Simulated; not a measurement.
**ScCuO$_{2}$, first-principles data**

ScCuO₂:
```
CELL_PARAMETERS angstrom
      1.60109     0.92439     5.64424
     -1.60109     0.92439     5.64424
      0.00000    -1.84878     5.64424
ATOMIC_POSITIONS crystal
  Sc 0.50000 0.50000 0.50000
  Cu 0.00000 0.00000 0.00000
  O  0.89300 0.89300 0.89300
  O  0.10700 0.10700 0.10700
```

Space group R-3m (No. 166); conventional cell a = b = 3.202 Å, c = 16.933 Å, α = β = 90.00°, γ = 120.00°.

Method: plane-wave PAW PBEsol. The cell and atoms are relaxed at this level. Other levels are named where they apply.

**Cell and energy**

* **Volume per atom**: 12.53 Å³
* **Density**: 4.65 g/cm³
* **Formation energy from the elements (no fitted shifts)**: -2.38 eV/atom

**Electronic structure**

Band gap: 2.19 eV (direct)
Valence-band maximum: at L
Conduction-band minimum: at L (3 equivalent valleys)
Electron effective mass: 0.32, 0.95, 2.0 mₑ (principal values)
HSE06 gap on the PBEsol cell: 3.59 eV

**Mechanics**

* **Bulk modulus (Birch–Murnaghan fit)**: 141 GPa
* **Pressure derivative B′**: 3.9
* **Elastic constants (relaxed ions, GPa)**: C11 = 218, C12 = 72.1, C13 = 109, C14 = -0.7, C33 = 393, C44 = 19.6
* **Mechanical stability**: stable (all eigenvalues of C positive)
* **Hill bulk and shear moduli**: 149 and 47.1 GPa
* **Young's modulus**: 128 GPa
* **Poisson's ratio**: 0.36
* **Debye temperature from the elastic constants**: 459 K

**Dielectric response**

Electronic dielectric constant ε∞ (DFPT): 6.39 (xx = yy), 5.58 (zz)
Static dielectric constant ε0 (ions relaxed, cell fixed): 15.9 (xx = yy), 9.02 (zz)
Born charges (a third of the trace): Sc +4.04, Cu +0.62, O -2.33 e

**Phonons**

* **Highest zone-centre frequency (without LO–TO term)**: 693 cm⁻¹
* **Zone-centre stability**: no imaginary mode at Γ

Measured values beside these (the calculation is for a static lattice, so differences also hold thermal and zero-point effects unless the basis says static lattice):

| quantity | measured | PBEsol | basis and source |
|---|---|---|---|
| gap (eV) | 3.93 | 2.19; HSE06 3.59 | optical gap; temperature not stated; as given in Xiaoming Wang, Weiwei Meng, Yanfa Yan, Journal of Applied Physics (2017), arXiv:1706.03877 |

The first step of the workflow began from a Materials Project structure, measured or hypothetical; the Crystallography Open Database files this formula in space group No. 166, but the cells were not matched. Its standing as an ambient phase is unchecked. The cell was relaxed with PBEsol under the symmetry of its start. No spin polarisation was allowed. No Hubbard U is applied. The references are the lowest solids computed at this level, not always the standard phases (solids in place of the gases).

Potentials: the later of the program's two PAW sets.
